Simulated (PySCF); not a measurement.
**BCl (SMILES [B]Cl): wB97X/def2-TZVPPD**

Aim: the vertical ionisation energy of BCl at wB97X/def2-TZVPPD, from 2 runs. 

The results are computed with PySCF 2.14.0.

2 further runs of the same task are left out: 2 set aside as unsound or not needed.

## Step 1: The structure to begin with

The species is BCl (2 atoms), meant as a singlet with charge 0. As SMILES, `[B]Cl`. Geometry: relaxed at PBE0-D4/def2-TZVP.

Bond lengths: B1–Cl2 1.718 Å.

## Step 2: The energy at wB97X/def2-TZVPPD

Contents of mol.xyz:

```xyz
2

B      0.000000     0.000000    -0.069660
Cl     0.000000     0.000000     1.648190
```

Contents of input.py:

```python
# BCl
from pyscf import gto, dft

mol = gto.Mole()
mol.atom = 'mol.xyz'
mol.max_memory = 1860
mol.basis = 'def2-tzvppd'
mol.verbose = 4
mol.charge = 0
mol.build()

calc0 = dft.RKS(mol, xc='wb97x')
calc0.grids.level = 5
calc0.conv_tol = 1e-10
calc0.kernel()
if not calc0.converged:
    calc0 = calc0.newton().run(calc0.mo_coeff, calc0.mo_occ)

energy = calc0.e_tot
print('E = %.10f Eh' % energy)
```

Started as:

```console
$ OMP_NUM_THREADS=1 python input.py
```

Output:

```text
PySCF version 2.14.0

[INPUT] num. atoms = 2
[INPUT] num. electrons = 22
[INPUT] charge = 0
[INPUT] spin (= nelec alpha-beta = 2S) = 0
[INPUT] symmetry False subgroup None
[INPUT] Mole.unit = angstrom
[INPUT] Symbol           X                Y                Z      unit          X                Y                Z       unit  Magmom
[INPUT]  1 B      0.000000000000   0.000000000000  -0.069660000000 AA    0.000000000000   0.000000000000  -0.131638321837 Bohr   0.0
[INPUT]  2 Cl     0.000000000000   0.000000000000   1.648190000000 AA    0.000000000000   0.000000000000   3.114627701247 Bohr   0.0

nuclear repulsion = 26.183929288471
number of shells = 30
number of NR pGTOs = 124
number of NR cGTOs = 88
basis = def2-tzvppd
ecp = {}

******** <class 'pyscf.dft.rks.RKS'> ********
method = RKS
initial guess = minao
damping factor = 0
level_shift factor = 0
DIIS = <class 'pyscf.scf.diis.CDIIS'>
diis_start_cycle = 1
diis_space = 8
diis_damp = 0
SCF conv_tol = 1e-10
SCF conv_tol_grad = None
SCF max_cycles = 50
direct_scf = True
direct_scf_tol = 1e-13
XC library pyscf.dft.libxc version 7.0.0
    S. Lehtola, C. Steigemann, M. J.T. Oliveira, and M. A.L. Marques.,  SoftwareX 7, 1–5 (2018)
XC functionals = wb97x
radial grids:
    Treutler-Ahlrichs [JCP 102, 346 (1995); DOI:10.1063/1.469408] (M4) radial grids

becke partition: Becke, JCP 88, 2547 (1988); DOI:10.1063/1.454033
pruning grids: <function nwchem_prune>
grids dens level: 5
symmetrized grids: False
atomic radii adjust function: <function treutler_atomic_radii_adjust>
small_rho_cutoff = 0
Set gradient conv threshold to 1e-05
Initial guess from minao.
tot grids = 86208
init E= -485.05073563535
  HOMO = -0.264665395626714  LUMO = -0.0159053829712931  gap/eV = 6.76910
cycle= 1 E= -484.968235354248  delta_E= 0.0825  |g|= 0.246  |ddm|= 1.01
  HOMO = -0.397834298551214  LUMO = -0.0157324660096003  gap/eV = 10.39752
cycle= 2 E= -484.979742228862  delta_E= -0.0115  |g|= 0.224  |ddm|= 0.403
  HOMO = -0.369121471153104  LUMO = 0.00904482531623275  gap/eV = 10.29043
cycle= 3 E= -484.991932630571  delta_E= -0.0122  |g|= 0.021  |ddm|= 0.163
  HOMO = -0.364240981482798  LUMO = 0.0135431629753304  gap/eV = 10.28003
cycle= 4 E= -484.992152213601  delta_E= -0.00022  |g|= 0.0075  |ddm|= 0.0468
  HOMO = -0.364693331545663  LUMO = 0.0130215434042327  gap/eV = 10.27815
cycle= 5 E= -484.99220411738  delta_E= -5.19e-05  |g|= 0.00232  |ddm|= 0.0291
  HOMO = -0.364861426365284  LUMO = 0.0127765372720433  gap/eV = 10.27605
cycle= 6 E= -484.992208383265  delta_E= -4.27e-06  |g|= 0.000622  |ddm|= 0.00922
  HOMO = -0.364970485783225  LUMO = 0.0126271171607371  gap/eV = 10.27495
cycle= 7 E= -484.992208695879  delta_E= -3.13e-07  |g|= 0.000117  |ddm|= 0.00249
  HOMO = -0.3649691706499  LUMO = 0.0126336659520864  gap/eV = 10.27510
cycle= 8 E= -484.992208706701  delta_E= -1.08e-08  |g|= 3.11e-05  |ddm|= 0.000383
  HOMO = -0.364975898016727  LUMO = 0.0126280681085544  gap/eV = 10.27513
cycle= 9 E= -484.992208707204  delta_E= -5.04e-10  |g|= 5.24e-06  |ddm|= 7.75e-05
  HOMO = -0.364975707550983  LUMO = 0.0126286443750296  gap/eV = 10.27514
cycle= 10 E= -484.992208707229  delta_E= -2.48e-11  |g|= 7.57e-07  |ddm|= 2.54e-05
  HOMO = -0.364975733820582  LUMO = 0.0126286553859949  gap/eV = 10.27514
Extra cycle  E= -484.99220870723  delta_E= -9.09e-13  |g|= 2.92e-07  |ddm|= 3.19e-06
converged SCF energy = -484.99220870723
E = -484.9922087072 Eh
```

Run time: 8.7 s. Hardware: 1 thread of Arm Neoverse V1, shared host; peak memory 0.4 GiB.

## Step 3: The doublet cation

Contents of input.py:

```python
from pyscf import gto, dft

mol = gto.Mole()
mol.atom = '''
B        0.000000       0.000000      -0.069660
Cl       0.000000       0.000000       1.648190
'''
mol.basis = 'def2-tzvppd'
mol.max_memory = 1860
mol.verbose = 3
mol.charge = 1
mol.spin = 1
mol.build()

mf = dft.UKS(mol)
mf.xc = 'wb97x'
mf.grids.level = 5
mf.conv_tol = 1e-10
mf.kernel()
if not mf.converged:
    mf = mf.newton().run(mf.mo_coeff, mf.mo_occ)

etot = mf.e_tot
print(f'total energy: {etot:.8f} hartree')
```

Started as:

```console
$ OMP_NUM_THREADS=1 python input.py
```

Output:

```text
WARN: HOMO -0.264665395626718 >= LUMO -0.264665395626722

converged SCF energy = -484.622414354651  <S^2> = 0.75656018  2S+1 = 2.0065495
total energy: -484.62241435 hartree
```

Run time: 16 s. Hardware: 1 thread of Arm Neoverse V1, shared host; peak memory 0.41 GiB.

## Step 4: Results

At wB97X/def2-TZVPPD:

```
                                          quantity          value
                         singlet BCl: total energy  -484.99221 Eh
                        singlet BCl: dipole moment         1.60 D
                          singlet BCl: HOMO energy       -9.93 eV
                          singlet BCl: LUMO energy        0.34 eV
                        singlet BCl: HOMO–LUMO gap       10.28 eV
                      doublet cation: total energy  -484.62241 Eh
doublet cation: HOMO energy (highest over α and β)      -20.15 eV
 doublet cation: LUMO energy (lowest over α and β)      -11.08 eV
                              doublet cation: ⟨S²⟩          0.757
vertical ionisation energy (to the doublet cation)      10.063 eV
```

Removing an electron at fixed nuclei costs 10.06 eV (232 kcal/mol). −ε(HOMO) before ionisation, 9.93 eV, is 0.13 eV below this ionisation energy.
